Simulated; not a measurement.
# NH₂O (quartet): inputs that go wrong at distance O1–H3 along a hydrogen transfer = 1.357 Å

2 inputs are run for NH₂O (quartet) as typed; the log has to tell whether the result can be used and what must change.

Computed with an electronic-structure code, Gaussian basis. Level: the settings change from run to run.

### Step 1. What is computed

The geometry derives from fragments relaxed apart (PBE0/def2-TZVP) and kept rigid, so it is no stationary point. A hydrogen atom is moved between rigid fragments.

4 atoms, charge 0, spin multiplicity 4.

Atoms are counted from 1 here; the program's logs count them from 0.

Bond lengths: O1–H2 0.960 Å, H3–N4 1.199 Å.

Geometry (Å):

```
O    -1.1529   -0.0292    0.0000
H    -1.4022    0.8974    0.0000
H     0.2041   -0.0292    0.0000
N     1.4031   -0.0292    0.0000
```

### Step 2. Input 1

The input, in.yaml:

```yaml
crystal:
  periodic: [false, false, false]
  atoms:
    - {symbol: O, position_ang: [-1.152883, -0.029165, 0.000000]}
    - {symbol: H, position_ang: [-1.402193, 0.897410, 0.000000]}
    - {symbol: H, position_ang: [0.204117, -0.029165, 0.000000]}
    - {symbol: N, position_ang: [1.403117, -0.029165, 0.000000]}
basis:
  gaussian: {orbitals: cc-pVDZ}
magnetization: {spin_polarized: false, initial_magnetization: 3}
correlation: {method: mp2, frozen_orbitals: {O: 0}}
```

Launch:

```console
$ dft run in.yaml --threads 1 --pin off --events-out ev --progress --plain --max-ram 2393MiB
```

What it wrote:

```text
Functional definition: HF
  name "HF"
  cite "Fock, Z. Phys. 61, 126 (1930) doi:10.1007/BF01340294"
  parent pbe
  exchange = exact_x
  correlation = 0
Error: "frozen_orbitals" has no count for H
```

Wall time 0.03 s (1 thread of Arm Neoverse V2, shared host).

What is wrong: The run was refused. The frozen-orbital counts are incomplete or too large. Cure: leave frozen_orbitals out, or give each element a count that its core has.

### Step 3. Input 2

The input, in.yaml:

```yaml
crystal:
  periodic: [false, false, false]
  atoms:
    - {symbol: O, position_ang: [-1.152883, -0.029165, 0.000000]}
    - {symbol: H, position_ang: [-1.402193, 0.897410, 0.000000]}
    - {symbol: H, position_ang: [0.204117, -0.029165, 0.000000]}
    - {symbol: N, position_ang: [1.403117, -0.029165, 0.000000]}
basis:
  gaussian: {orbitals: cc-pVDZ}
magnetization: {spin_polarized: false, initial_magnetization: 3}
correlation: {method: sc_nevpt2, electrons: outside_noble_gas, active_space: {window: {electrons: 5, orbitals: 4}}}
scf: {lower_state_search: light}
output: {forces: true}
```

Same command.

What it wrote:

```text
Functional definition: HF
  name "HF"
  cite "Fock, Z. Phys. 61, 126 (1930) doi:10.1007/BF01340294"
  parent pbe
  exchange = exact_x
  correlation = 0
354 factors; integrals over basis functions are off by at most 1.4e-3 eV
mean field evaluation 1: about -3542.5980 eV, gradient 3.3e1 eV
mean field evaluation 2: about -3542.6131 eV, gradient 3.3e1 eV
mean field evaluation 4: about -3544.6510 eV, gradient 1.8e1 eV
mean field evaluation 8: about -3545.7388 eV, gradient 1.4e0 eV
mean field evaluation 16: about -3546.0411 eV, gradient 3.7e-1 eV
mean field evaluation 32: about -3545.6750 eV, gradient 3.4e0 eV
mean field evaluation 64: about -3545.7663 eV, gradient 1.0e0 eV
mean field evaluation 96: about -3537.2668 eV, gradient 2.8e1 eV
mean field evaluation 128: about -3545.7347 eV, gradient 6.5e-7 eV
mean field -3546.04583842 eV, -130.3147809658 hartree, gradient 1.8e-6 eV, S^2 3.750000; 12 other end points of the search recorded, 0 dependent functions left out
reference -3546.04583842 eV, -130.3147809658 hartree; 10, 7 occupied and 28, 31 virtual orbitals, 354 factors
state -3546.04583842 eV, -130.3147809658 hartree
state -3546.04583842 eV, -130.3147809658 hartree; corrected -3553.98859059 eV, -130.6066717241 hartree
WARN: 1 active orbitals are nearly empty or full. The corrections depend on them more than the energy does, and are more stable in an active space without them
the calculation of the forces begins
Error: an active orbital is full or empty, and SC-NEVPT2 has no forces then: leave it out of the active space
```

It took 1.1 s on 1 thread of Arm Neoverse V2, shared host.

What is wrong: The run stopped with an error. It says: «an active orbital is full or empty, and SC-NEVPT2 has no forces then: leave it out of the active space». Cure: drop the forces, or choose an active space whose orbitals are all partly filled.

### Step 4. Summary

```csv
input,level,ended,cause,time
1,MP2 on ROHF/cc-pVDZ,refused,the frozen-orbital counts are incomplete or too large,0.03 s
2,"NEVPT2(5,4)/cc-pVDZ",stopped by an error,"an active orbital is full or empty, and SC-NEVPT2 has no forces then: leave it out of the active space",1.1 s
```

1 refused, 1 stopped by an error.
